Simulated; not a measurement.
# AlS (doublet): B2PLYP, RPA-PBE over a scan of the distance Al1–S2, 6-31G, part 2 of 2

Gaussian basis; 6-31G, all electrons in the functionals, frozen cores in the correlation of double hybrids and RPA. Earlier steps stand in the parts before.

## Step 16: RPA-PBE, 2.262 Å

Contents of in.yaml:

```yaml
crystal:
  periodic: [false, false, false]
  atoms:
    - {symbol: Al, position_ang: [0.000000, 0.000000, 0.000000]}
    - {symbol: S, position_ang: [0.000000, 0.000000, 2.262000]}
basis:
  gaussian: {orbitals: 6-31G}
magnetization: {spin_polarized: true, initial_magnetization: 1}
hamiltonian: {xc: {name: PBE}}
correlation: {method: rpa, electrons: outside_noble_gas}
```

Run with:

```console
> dft run in.yaml --threads 1 --pin off --events-out ev --progress --plain --max-ram 2393MiB
```

Output, shortened:

```text
Functional definition: PBE
  name "PBE"
  cite "Perdew, Burke & Ernzerhof, Phys. Rev. Lett. 77, 3865 (1996) doi:10.1103/PhysRevLett.77.3865"
  parent pbe
[...]
278 factors; integrals over basis functions are off by at most 1.1e-4 eV
[...]
mean field -17422.01305523 eV, -640.2471707150 hartree, gradient 5.4e-7 eV, S^2 0.754814; 5 other end points of the search recorded, 0 dependent functions left out
10 core orbitals not correlated: weight in the atoms' cores, before any rotation towards them, 1.000 or more for the frozen orbitals, at most 0.000 for the correlated occupied ones
reference -17397.93491620 eV, -639.3623154264 hartree; 5, 4 occupied and 11, 12 virtual orbitals, 278 factors
Total energy: -17402.30761035 eV, -639.5230089727 hartree
```

Run time: 1.3 s. Hardware: 1 thread of INTEL XEON PLATINUM 8581C at 2.10GHz, shared host.

From the report: ⟨S²⟩ of the determinant 0.755 (pure doublet: 0.75).

From 2.032 Å: -3.7 kcal/mol.

## Step 17: RPA-PBE, 2.471 Å

in.yaml, as its differences from that of step 16:

```diff
@@ -4,3 +4,3 @@
     - {symbol: Al, position_ang: [0.000000, 0.000000, 0.000000]}
-    - {symbol: S, position_ang: [0.000000, 0.000000, 2.262000]}
+    - {symbol: S, position_ang: [0.000000, 0.000000, 2.471000]}
 basis:
```

Same command.

Output, shortened:

```text
Functional definition: PBE
  name "PBE"
  cite "Perdew, Burke & Ernzerhof, Phys. Rev. Lett. 77, 3865 (1996) doi:10.1103/PhysRevLett.77.3865"
  parent pbe
[...]
278 factors; integrals over basis functions are off by at most 1.1e-4 eV
[...]
mean field -17421.61805016 eV, -640.2326545466 hartree, gradient 3.1e-6 eV, S^2 0.763553; 12 other end points of the search recorded, 0 dependent functions left out
10 core orbitals not correlated: weight in the atoms' cores, before any rotation towards them, 1.000 or more for the frozen orbitals, at most 0.000 for the correlated occupied ones
reference -17397.95205002 eV, -639.3629450828 hartree; 5, 4 occupied and 11, 12 virtual orbitals, 278 factors
Total energy: -17402.22404466 eV, -639.5199379901 hartree
```

Wall time 3.7 s (1 thread of INTEL XEON PLATINUM 8581C at 2.10GHz, shared host).

From the report: ⟨S²⟩ of the determinant 0.764 (pure doublet: 0.75).

From 2.032 Å: -1.8 kcal/mol.

## Step 18: RPA-PBE, 2.839 Å

in.yaml, as its differences from that of step 17:

```diff
@@ -4,3 +4,3 @@
     - {symbol: Al, position_ang: [0.000000, 0.000000, 0.000000]}
-    - {symbol: S, position_ang: [0.000000, 0.000000, 2.471000]}
+    - {symbol: S, position_ang: [0.000000, 0.000000, 2.839000]}
 basis:
```

Launched as before.

Output, shortened:

```text
Functional definition: PBE
  name "PBE"
  cite "Perdew, Burke & Ernzerhof, Phys. Rev. Lett. 77, 3865 (1996) doi:10.1103/PhysRevLett.77.3865"
  parent pbe
[...]
278 factors; integrals over basis functions are off by at most 1.2e-4 eV
[...]
mean field -17421.17227863 eV, -640.2162727451 hartree, gradient 1.8e-6 eV, S^2 0.757583; 9 other end points of the search recorded, 0 dependent functions left out
10 core orbitals not correlated: weight in the atoms' cores, before any rotation towards them, 1.000 or more for the frozen orbitals, at most 0.000 for the correlated occupied ones
reference -17397.86040211 eV, -639.3595770841 hartree; 5, 4 occupied and 11, 12 virtual orbitals, 278 factors
Total energy: -17401.90944992 eV, -639.5083768467 hartree
```

It took 3 s on 1 thread of INTEL XEON PLATINUM 8581C at 2.10GHz, shared host.

From the report: ⟨S²⟩ of the determinant 0.758 (pure doublet: 0.75).

From 2.032 Å: +5.4 kcal/mol.

## Step 19: RPA-PBE, 3.234 Å

in.yaml, as its differences from that of step 18:

```diff
@@ -4,3 +4,3 @@
     - {symbol: Al, position_ang: [0.000000, 0.000000, 0.000000]}
-    - {symbol: S, position_ang: [0.000000, 0.000000, 2.839000]}
+    - {symbol: S, position_ang: [0.000000, 0.000000, 3.234000]}
 basis:
```

Same command.

Output, shortened:

```text
Functional definition: PBE
  name "PBE"
  cite "Perdew, Burke & Ernzerhof, Phys. Rev. Lett. 77, 3865 (1996) doi:10.1103/PhysRevLett.77.3865"
  parent pbe
[...]
278 factors; integrals over basis functions are off by at most 1.3e-4 eV
[...]
mean field -17420.52971632 eV, -640.1926590156 hartree, gradient 2.6e-6 eV, S^2 0.775668; 8 other end points of the search recorded, 0 dependent functions left out
10 core orbitals not correlated: weight in the atoms' cores, before any rotation towards them, 1.000 or more for the frozen orbitals, at most 0.000 for the correlated occupied ones
reference -17397.10079066 eV, -639.3316618783 hartree; 5, 4 occupied and 11, 12 virtual orbitals, 278 factors
Total energy: -17401.37147451 eV, -639.4886066150 hartree
```

Run time: 3.5 s. Hardware: 1 thread of INTEL XEON PLATINUM 8581C at 2.10GHz, shared host.

From the report: ⟨S²⟩ of the determinant 0.776 (pure doublet: 0.75).

From 2.032 Å: +17.8 kcal/mol.

## Step 20: RPA-PBE, 3.740 Å

in.yaml, as its differences from that of step 19:

```diff
@@ -4,3 +4,3 @@
     - {symbol: Al, position_ang: [0.000000, 0.000000, 0.000000]}
-    - {symbol: S, position_ang: [0.000000, 0.000000, 3.234000]}
+    - {symbol: S, position_ang: [0.000000, 0.000000, 3.740000]}
 basis:
```

Same command.

Output, shortened:

```text
Functional definition: PBE
  name "PBE"
  cite "Perdew, Burke & Ernzerhof, Phys. Rev. Lett. 77, 3865 (1996) doi:10.1103/PhysRevLett.77.3865"
  parent pbe
[...]
278 factors; integrals over basis functions are off by at most 1.4e-4 eV
[...]
mean field -17419.81682018 eV, -640.1664605657 hartree, gradient 2.3e-6 eV, S^2 0.893052; 13 other end points of the search recorded, 0 dependent functions left out
10 core orbitals not correlated: weight in the atoms' cores, before any rotation towards them, 1.000 or more for the frozen orbitals, at most 0.000 for the correlated occupied ones
reference -17396.19750420 eV, -639.2984667131 hartree; 5, 4 occupied and 11, 12 virtual orbitals, 278 factors
Total energy: -17400.82026220 eV, -639.4683499361 hartree
```

It took 3.2 s on 1 thread of INTEL XEON PLATINUM 8581C at 2.10GHz, shared host.

From the report: ⟨S²⟩ of the determinant 0.893 (pure doublet: 0.75).

From 2.032 Å: +30.6 kcal/mol.

## Step 21: RPA-PBE, 4.447 Å

in.yaml, as its differences from that of step 20:

```diff
@@ -4,3 +4,3 @@
     - {symbol: Al, position_ang: [0.000000, 0.000000, 0.000000]}
-    - {symbol: S, position_ang: [0.000000, 0.000000, 3.740000]}
+    - {symbol: S, position_ang: [0.000000, 0.000000, 4.447000]}
 basis:
```

The command is unchanged.

Output, shortened:

```text
Functional definition: PBE
  name "PBE"
  cite "Perdew, Burke & Ernzerhof, Phys. Rev. Lett. 77, 3865 (1996) doi:10.1103/PhysRevLett.77.3865"
  parent pbe
[...]
278 factors; integrals over basis functions are off by at most 2.3e-4 eV
[...]
mean field -17419.20505863 eV, -640.1439787432 hartree, gradient 6.3e-6 eV, S^2 1.163247; 8 other end points of the search recorded, 0 dependent functions left out
10 core orbitals not correlated: weight in the atoms' cores, before any rotation towards them, 1.000 or more for the frozen orbitals, at most 0.000 for the correlated occupied ones
reference -17395.32051427 eV, -639.2662379276 hartree; 5, 4 occupied and 11, 12 virtual orbitals, 278 factors
Total energy: -17400.47868069 eV, -639.4557970473 hartree
```

Run time: 3.4 s. Hardware: 1 thread of INTEL XEON PLATINUM 8581C at 2.10GHz, shared host.

From the report: ⟨S²⟩ of the determinant 1.163 (pure doublet: 0.75).

From 2.032 Å: +38.4 kcal/mol.

## Step 22: RPA-PBE, 5.351 Å

in.yaml, as its differences from that of step 21:

```diff
@@ -4,3 +4,3 @@
     - {symbol: Al, position_ang: [0.000000, 0.000000, 0.000000]}
-    - {symbol: S, position_ang: [0.000000, 0.000000, 4.447000]}
+    - {symbol: S, position_ang: [0.000000, 0.000000, 5.351000]}
 basis:
```

Launched as before.

Output, shortened:

```text
Functional definition: PBE
  name "PBE"
  cite "Perdew, Burke & Ernzerhof, Phys. Rev. Lett. 77, 3865 (1996) doi:10.1103/PhysRevLett.77.3865"
  parent pbe
[...]
278 factors; integrals over basis functions are off by at most 4.1e-4 eV
[...]
mean field -17418.84814744 eV, -640.1308624990 hartree, gradient 3.0e-6 eV, S^2 1.355538; 14 other end points of the search recorded, 0 dependent functions left out
10 core orbitals not correlated: weight in the atoms' cores, before any rotation towards them, 1.000 or more for the frozen orbitals, at most 0.000 for the correlated occupied ones
reference -17394.98055177 eV, -639.2537445361 hartree; 5, 4 occupied and 11, 12 virtual orbitals, 278 factors
Total energy: -17400.39879839 eV, -639.4528614270 hartree
```

Wall time 8 s (1 thread of INTEL XEON PLATINUM 8581C at 2.10GHz, shared host).

From the report: ⟨S²⟩ of the determinant 1.356 (pure doublet: 0.75). The determinant is far from a pure spin state, so its energy mixes those of several spin states (harmless only where they are near-degenerate, as at dissociation).

From 2.032 Å: +40.3 kcal/mol.

## Step 23: RPA-PBE, 6.736 Å

in.yaml, as its differences from that of step 22:

```diff
@@ -4,3 +4,3 @@
     - {symbol: Al, position_ang: [0.000000, 0.000000, 0.000000]}
-    - {symbol: S, position_ang: [0.000000, 0.000000, 5.351000]}
+    - {symbol: S, position_ang: [0.000000, 0.000000, 6.736000]}
 basis:
```

Launched as before.

Output, shortened:

```text
Functional definition: PBE
  name "PBE"
  cite "Perdew, Burke & Ernzerhof, Phys. Rev. Lett. 77, 3865 (1996) doi:10.1103/PhysRevLett.77.3865"
  parent pbe
[...]
278 factors; integrals over basis functions are off by at most 2.1e-4 eV
[...]
mean field -17418.69014359 eV, -640.1250559648 hartree, gradient 1.1e-8 eV, S^2 1.469126; 26 other end points of the search recorded, 0 dependent functions left out
10 core orbitals not correlated: weight in the atoms' cores, before any rotation towards them, 1.000 or more for the frozen orbitals, at most 0.000 for the correlated occupied ones
reference -17395.67184267 eV, -639.2791490082 hartree; 5, 4 occupied and 11, 12 virtual orbitals, 278 factors
Total energy: -17400.46077151 eV, -639.4551388971 hartree
```

Wall time 34 s (1 thread of INTEL XEON PLATINUM 8581C at 2.10GHz, shared host).

From the report: ⟨S²⟩ of the determinant 1.469 (pure doublet: 0.75). The determinant is far from a pure spin state, so its energy mixes those of several spin states (harmless only where they are near-degenerate, as at dissociation).

From 2.032 Å: +38.8 kcal/mol.

## Step 24: The comparison

The yardstick is full CI for this spin, exact in this basis with these frozen cores. It comes from earlier runs at the same points. Energies in kcal/mol, counted from 2.032 Å; blanks weren't run or aren't comparable.

| level | 1.601 Å | 1.832 Å | 2.032 Å | 2.262 Å | 2.471 Å | 2.839 Å | 3.234 Å | 3.740 Å | 4.447 Å | 5.351 Å | 6.736 Å |
| --- | --- | --- | --- | --- | --- | --- | --- | --- | --- | --- | --- |
| FCI | 126.5 | 26.6 | 0.0 | -1.7 | 4.6 | 12.8 | 26.4 | 42.3 | 56.9 | 63.2 | 64.4 |
| B2PLYP | 120.4 | 24.3 | 0.0 | 0.7 | 6.0 | 15.7 | 30.8 | 49.1 | 62.5 | 69.3 | 71.9 |
| RPA-PBE | 128.6 | 27.8 | 0.0 | -3.7 | -1.8 | 5.4 | 17.8 | 30.6 | 38.4 | 40.3 | 38.8 |

Largest miss and mean time a point (FCI took 51 s a point; shared hosts):

| level | largest miss (kcal/mol) | where | time a point |
| --- | --- | --- | --- |
| B2PLYP | +7.5 | 6.736 Å | 2.5 s |
| RPA-PBE | -25.5 | 6.736 Å | 5.7 s |

## Step 25: What came out

The summary covers parts 1 to 2.

```
             quantity                     value
span of the FCI curve            128.2 kcal/mol
 largest miss, B2PLYP   +7.5 kcal/mol (6.736 Å)
largest miss, RPA-PBE  -25.5 kcal/mol (6.736 Å)
```

Of the functionals, B2PLYP keep the smallest largest miss at the points compared (at most 7.5 kcal/mol) and RPA-PBE strays most (25.5 kcal/mol, at 6.736 Å). B2PLYP, RPA-PBE clearly break the spin symmetry at some points (⟨S²⟩ up to 0.99 above the pure value), so energy there is bought with a mixed spin. Functionals and the yardstick converge differently with the basis, so part of each miss in 6-31G is the basis.

Hardware for the timed runs behind this: one thread of Intel Xeon Platinum 8581C. The machines were shared with other jobs. The program was a development build.
